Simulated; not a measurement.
# Europium, bcc under PBE: testing the plane-wave cutoff

Aim: find which plane-wave cutoff is enough for energy and pressure and moments. The geometry was relaxed under PBE beforehand and stays fixed; 9 values are run, from 150 to 800 eV. Wanted are the values from which on the energy stays within 10 and 1 meV/atom, and the pressure within 0.5 GPa, of the last run. Within the series other settings stay, but some runs also write fields, which adds to their time. The moments start as that relaxation left them.

Computed with an electronic-structure code (DFT PBE, plane waves with PAW, scalar-relativistic, unless a step says otherwise).

## Step 1: The starting structure

The structure is cubic, space group Im-3m (No. 229). The conventional cell has a = 4.388 Å, b = 4.388 Å, c = 4.388 Å, α = 90.00°, β = 90.00°, γ = 90.00°. Around Eu (site symmetry m-3m) lie 8 Eu at 3.80 Å.

Structure file:

```
CELL_PARAMETERS angstrom
-2.19395 2.19395 2.19395
2.19395 -2.19395 2.19395
2.19395 2.19395 -2.19395
ATOMIC_POSITIONS crystal
Eu 0.00000 0.00000 0.00000
```

Starting moments (μB): +7.02.

## Step 2: The usual settings first

input.yaml reads:

```yaml
crystal:
  lattice:
    - [-2.1939508085, 2.1939508085, 2.1939508085]
    - [2.1939508085, -2.1939508085, 2.1939508085]
    - [2.1939508085, 2.1939508085, -2.1939508085]
  atoms:
    - { symbol: Eu, position: [0.0, 0.0, 0.0], spin: 7.02 }
hamiltonian:
  xc: pbe
  pseudopotentials:
    kind: paw
    paw:
      Eu: "pseudopotentials/Eu.paw"
basis:
  ecutwfc: 420
  fft_grid_basis: typed
kpoints:
  mp_grid: { grid: [13, 13, 13], shift: [0, 0, 0] }
magnetization:
  spin_polarized: true
scf:
  occupations: { method: fermi_dirac, width: 0.05 }
  lower_state_search: "off"
output:
  stress: true
```

Run with:

```
> dft run input.yaml --threads 1 --pin off --max-ram 3584MiB --backend cpu --events-out ev --progress --plain --runs-dir out
```

## Step 3: With a cutoff of 150 eV

The run at 150 eV.

Edit input.yaml of step 2 so:

```diff
@@ -14,6 +14,6 @@
 basis:
-  ecutwfc: 420
+  ecutwfc: 150
   fft_grid_basis: typed
 kpoints:
-  mp_grid: { grid: [13, 13, 13], shift: [0, 0, 0] }
+  mp_grid: { grid: [10, 10, 10], shift: [0, 0, 0] }
 magnetization:
```

## Step 4: With a cutoff of 200 eV

The run at 200 eV.

Edit input.yaml of step 3 so:

```diff
@@ -14,3 +14,3 @@
 basis:
-  ecutwfc: 150
+  ecutwfc: 200
   fft_grid_basis: typed
```

## Step 5: With a cutoff of 250 eV

The run at 250 eV.

Edit input.yaml of step 4 so:

```diff
@@ -14,3 +14,3 @@
 basis:
-  ecutwfc: 200
+  ecutwfc: 250
   fft_grid_basis: typed
```

## Step 6: With a cutoff of 300 eV

The run at 300 eV.

Edit input.yaml of step 5 so:

```diff
@@ -14,3 +14,3 @@
 basis:
-  ecutwfc: 250
+  ecutwfc: 300
   fft_grid_basis: typed
```

## Step 7: With a cutoff of 350 eV

The run at 350 eV.

Edit input.yaml of step 6 so:

```diff
@@ -14,3 +14,3 @@
 basis:
-  ecutwfc: 300
+  ecutwfc: 350
   fft_grid_basis: typed
```

## Step 8: With a cutoff of 420 eV

The run at 420 eV.

Edit input.yaml of step 7 so:

```diff
@@ -14,3 +14,3 @@
 basis:
-  ecutwfc: 350
+  ecutwfc: 420
   fft_grid_basis: typed
@@ -25 +25,5 @@
   stress: true
+  write_density: true
+  write_potential: true
+  elf: true
+  volumetric_format: npy
```

## Step 9: With a cutoff of 500 eV

The run at 500 eV.

Edit input.yaml of step 8 so:

```diff
@@ -14,3 +14,3 @@
 basis:
-  ecutwfc: 420
+  ecutwfc: 500
   fft_grid_basis: typed
```

## Step 10: With a cutoff of 600 eV

The run at 600 eV.

Edit input.yaml of step 9 so:

```diff
@@ -14,3 +14,3 @@
 basis:
-  ecutwfc: 500
+  ecutwfc: 600
   fft_grid_basis: typed
@@ -25,5 +25 @@
   stress: true
-  write_density: true
-  write_potential: true
-  elf: true
-  volumetric_format: npy
```

## Step 11: With a cutoff of 800 eV

The run at 800 eV.

Edit input.yaml of step 10 so:

```diff
@@ -14,3 +14,3 @@
 basis:
-  ecutwfc: 600
+  ecutwfc: 800
   fft_grid_basis: typed
```

(Steps that only read results are left out.)

What does the calculation give?

**Answer**, as computed:

| quantity | value |
| --- | --- |
| E(σ → 0) stays within 10 meV/atom of 800 eV | from 350 eV on |
| E(σ → 0) stays within 1 meV/atom | from 500 eV on |
| pressure stays within 0.5 GPa | from 300 eV on |
| pressure at 800 eV | -0.02 GPa |
| CPU time, dearest over cheapest | 5 |
| run at the usual settings (mesh 13×13×13 against the series' 10×10×10, 420 eV) | +3.9 meV/atom from 800 eV, -0.03 GPa |

In words: At 150 eV the energy differs by +66905 meV/atom and the pressure by +29.7 GPa. The energy falls at each step up in cutoff, as the variational principle asks. Total energies within 1 meV/atom need 500 eV; differences between like structures often settle sooner. The largest moment goes from 7.04 μB at 800 eV to 2.20 μB at 150 eV. The cell taken over is 10 % smaller than the measured one (47.13 Å³/atom, COD), which weighs on all values here. The f occupation was not searched in full, so a lower state may exist.

**Sources of the measured values.**

Europium metal is divalent at ambient pressure and becomes antiferromagnetic below a Néel temperature of 90 K, a value quoted from earlier work [2].

The metal is very soft. Synchrotron X-ray diffraction in a diamond anvil cell, on a polycrystalline sample of 99.98% purity at room temperature without a pressure medium, gave a bulk modulus of 10.9 ± 0.6 GPa and a pressure derivative of 3.0 ± 0.2 [1]. Both come from one third-order Birch–Murnaghan fit to the volumes of the bcc phase up to 12 GPa [1], so the two parameters are correlated. A later paper quotes a bulk modulus of 11 GPa from the literature [2], which is not necessarily an independent measurement. The room-temperature modulus belongs to the paramagnetic state and is lowered by thermal expansion relative to a static lattice. At room temperature the bcc structure transforms abruptly to hcp near 12 GPa [1].

The ¹⁵¹Eu Mössbauer isomer shift is −7.33 mm/s at ambient pressure, again an earlier value [2]. It rises under compression, reflecting a growing s-electron density at the nucleus [2]. Synchrotron Mössbauer spectroscopy gives an initial slope of about 0.35 mm/s per GPa up to 10 GPa, both at 44 K and at ambient temperature; earlier measurements to 1.6 GPa gave 0.48 ± 0.05 mm/s per GPa [2]. The different pressure ranges may account for part of the gap.

Sources

[1] "Pressure-Induced Structure Transitions in Eu Metal to 92 GPa" (2010, arXiv:1012.3782)
[2] "Synchrotron x-ray spectroscopy studies of valence and magnetic state in europium metal to extreme pressures" (2012, arXiv:1203.3387)
